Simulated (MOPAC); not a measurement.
Job for MOPAC: PM7 on C2H8O2 (a complex), monomers drawn apart or pushed together.

```
PM7 1SCF PRECISE CHARGE=0 THREADS=1
C2H8O2

C      0.30473498 1    -0.59284309 1    -0.15162985 1
O     -0.63316476 1     0.23900523 1     0.53496838 1
H      0.06471387 1    -1.65301963 1    -0.03585370 1
H      1.27615295 1    -0.40581940 1     0.30099330 1
H      0.35465152 1    -0.34186060 1    -1.21450076 1
H     -1.51248885 1     0.08859780 1     0.17305692 1
C      0.63939292 1     0.56344616 1     5.42101258 1
O     -0.05093269 1    -0.46528792 1     4.73826129 1
H      1.54921768 1     0.87655012 1     4.89348516 1
H      0.93066788 1     0.17268889 1     6.39637470 1
H      0.01303761 1     1.44962178 1     5.58079308 1
H     -0.30112605 1    -0.13629253 1     3.85995179 1
```

The log:

```
*******************************************************************************
 **                                                                           **
 **                              MOPAC v23.2.5                                **
 **                                                                           **
 *******************************************************************************
 ** MOPAC's Digital Object Identifier: https://doi.org/10.5281/zenodo.6511958 **
 **                                                                           **
 ** Please cite the open-source release paper for use of this MOPAC version:  **
 ** J. E. Moussa and J. J. P. Stewart (2026)                                  **
 ** MOPAC: An open-source semiempirical molecular orbital program             **
 ** J. Open Source Softw., 11(119), 8025, https://doi.org/10.21105/joss.08025 **
 *******************************************************************************

                              PM7 CALCULATION RESULTS

 *******************************************************************************
 *  PM7        - The PM7 Hamiltonian to be used
 *
 *
 *
 *                 CHARGE ON SYSTEM = 0
 *
 *
 *
 *  PRECISE    - TIGHTER CRITERIA TO BE USED
 *  1SCF       - DO 1 SCF AND THEN STOP
 *  THREADS=1  - MULTI-THREADING NOT USED
 *  T=         - A TIME OF 172800.0 SECONDS REQUESTED
 *  DUMP=N     - RESTART FILE WRITTEN EVERY 7200.0 SECONDS REQUESTED
 *******************************************************************************
PM7 1SCF PRECISE CHARGE=0 THREADS=1
 C2H8O2

   ATOM   CHEMICAL          X               Y               Z
  NUMBER   SYMBOL      (ANGSTROMS)     (ANGSTROMS)     (ANGSTROMS)

     1       C          0.30473498  *  -0.59284309  *  -0.15162985  *
     2       O         -0.63316476  *   0.23900523  *   0.53496838  *
     3       H          0.06471387  *  -1.65301963  *  -0.03585370  *
     4       H          1.27615295  *  -0.40581940  *   0.30099330  *
     5       H          0.35465152  *  -0.34186060  *  -1.21450076  *
     6       H         -1.51248885  *   0.08859780  *   0.17305692  *
     7       C          0.63939292  *   0.56344616  *   5.42101258  *
     8       O         -0.05093269  *  -0.46528792  *   4.73826129  *
     9       H          1.54921768  *   0.87655012  *   4.89348516  *
    10       H          0.93066788  *   0.17268889  *   6.39637470  *
    11       H          0.01303761  *   1.44962178  *   5.58079308  *
    12       H         -0.30112605  *  -0.13629253  *   3.85995179  *



          CARTESIAN COORDINATES

    NO.       ATOM           X           Y           Z

     1         C          0.3047     -0.5928     -0.1516
     2         O         -0.6332      0.2390      0.5350
     3         H          0.0647     -1.6530     -0.0359
     4         H          1.2762     -0.4058      0.3010
     5         H          0.3547     -0.3419     -1.2145
     6         H         -1.5125      0.0886      0.1731
     7         C          0.6394      0.5634      5.4210
     8         O         -0.0509     -0.4653      4.7383
     9         H          1.5492      0.8766      4.8935
    10         H          0.9307      0.1727      6.3964
    11         H          0.0130      1.4496      5.5808
    12         H         -0.3011     -0.1363      3.8600

 General Reference for PM7:
 "Optimization of Parameters for Semiempirical Methods VI: More Modifications to the
 NDDO Approximations and Re-optimization of Parameters", J. J. P. Stewart, J. Mol. Mod., 1:32, 19 (2013)
 https://link.springer.com/article/10.1007/s00894-012-1667-x

           Empirical Formula: C2 H8 O2  =    12 atoms



      MOLECULAR POINT GROUP   :   C1


      RHF CALCULATION, NO. OF DOUBLY OCCUPIED LEVELS = 14


 -------------------------------------------------------------------------------
 PM7 1SCF PRECISE CHARGE=0 THREADS=1
 C2H8O2



     1SCF WAS SPECIFIED, SO BFGS WAS NOT USED
     SCF FIELD WAS ACHIEVED


                              PM7 CALCULATION
                                                       MOPAC v23.2.5 Linux




          FINAL HEAT OF FORMATION =        -98.88651 KCAL/MOL =    -413.74116 KJ/MOL


          COSMO AREA              =        129.69 SQUARE ANGSTROMS
          COSMO VOLUME            =        100.87 CUBIC ANGSTROMS

          IONIZATION POTENTIAL    =         10.499432 EV
          HOMO LUMO ENERGIES (EV) =        -10.499  2.741
          NO. OF FILLED LEVELS    =         14
          MOLECULAR WEIGHT        =         64.0840         POINT GROUP:  C1

          MOLECULAR DIMENSIONS (Angstroms)

            Atom       Atom       Distance
            H    10    H     5     7.64997
            H    11    H     3     2.76042
            H     9    H     6     2.73464


          SCF CALCULATIONS        =          1





   ATOM   CHEMICAL          X               Y               Z
  NUMBER   SYMBOL      (ANGSTROMS)     (ANGSTROMS)     (ANGSTROMS)

     1       C          0.30473498  *  -0.59284309  *  -0.15162985  *
     2       O         -0.63316476  *   0.23900523  *   0.53496838  *
     3       H          0.06471387  *  -1.65301963  *  -0.03585370  *
     4       H          1.27615295  *  -0.40581940  *   0.30099330  *
     5       H          0.35465152  *  -0.34186060  *  -1.21450076  *
     6       H         -1.51248885  *   0.08859780  *   0.17305692  *
     7       C          0.63939292  *   0.56344616  *   5.42101258  *
     8       O         -0.05093269  *  -0.46528792  *   4.73826129  *
     9       H          1.54921768  *   0.87655012  *   4.89348516  *
    10       H          0.93066788  *   0.17268889  *   6.39637470  *
    11       H          0.01303761  *   1.44962178  *   5.58079308  *
    12       H         -0.30112605  *  -0.13629253  *   3.85995179  *

                             CARTESIAN COORDINATES

   1    C        0.304734980    -0.592843090    -0.151629850
   2    O       -0.633164760     0.239005230     0.534968380
   3    H        0.064713870    -1.653019630    -0.035853700
   4    H        1.276152950    -0.405819400     0.300993300
   5    H        0.354651520    -0.341860600    -1.214500760
   6    H       -1.512488850     0.088597800     0.173056920
   7    C        0.639392920     0.563446160     5.421012580
   8    O       -0.050932690    -0.465287920     4.738261290
   9    H        1.549217680     0.876550120     4.893485160
  10    H        0.930667880     0.172688890     6.396374700
  11    H        0.013037610     1.449621780     5.580793080
  12    H       -0.301126050    -0.136292530     3.859951790


           Empirical Formula: C2 H8 O2  =    12 atoms



      MOLECULAR POINT GROUP   :   C1


                  EIGENVALUES
 -29.44316 -29.19071 -24.29428 -23.97287 -17.43962 -17.17232 -15.16881 -14.88015
 -14.85374 -14.59971 -12.53799 -12.19460 -10.87745 -10.49943   2.74088   3.16205
   5.23570   5.34913   5.46857   5.55037   5.83323   6.11178   6.22981   6.50826


              NET ATOMIC CHARGES AND DIPOLE CONTRIBUTIONS

  ATOM NO.   TYPE          CHARGE      No. of ELECS.   s-Pop       p-Pop
    1          C          -0.160286        4.1603     1.07351     3.08678
    2          O          -0.526628        6.5266     1.85128     4.67534
    3          H           0.119925        0.8801     0.88008
    4          H           0.142630        0.8574     0.85737
    5          H           0.118342        0.8817     0.88166
    6          H           0.306032        0.6940     0.69397
    7          C          -0.165409        4.1654     1.06982     3.09558
    8          O          -0.517105        6.5171     1.85134     4.66576
    9          H           0.114617        0.8854     0.88538
   10          H           0.140628        0.8594     0.85937
   11          H           0.115911        0.8841     0.88409
   12          H           0.311342        0.6887     0.68866
 DIPOLE           X         Y         Z       TOTAL
 POINT-CHG.     0.914     0.468    -1.669     1.959
 HYBRID        -0.500     0.038    -0.344     0.608
 SUM            0.414     0.506    -2.013     2.116


          ATOMIC ORBITAL ELECTRON POPULATIONS

     Atom    s        px        py        pz
    1  C   1.07351   0.99464   1.02546   1.06669
    2  O   1.85128   1.32243   1.68774   1.66517
    3  H   0.88008
    4  H   0.85737
    5  H   0.88166
    6  H   0.69397
    7  C   1.06982   1.05381   0.97564   1.06613
    8  O   1.85134   1.80364   1.43617   1.42595
    9  H   0.88538
   10  H   0.85937
   11  H   0.88409
   12  H   0.68866

 **********************
 *                    *
 * JOB ENDED NORMALLY *
 *                    *
 **********************




 == MOPAC DONE ==
```

The run finished.

Cost: about 0.020 core-seconds (a rough figure).
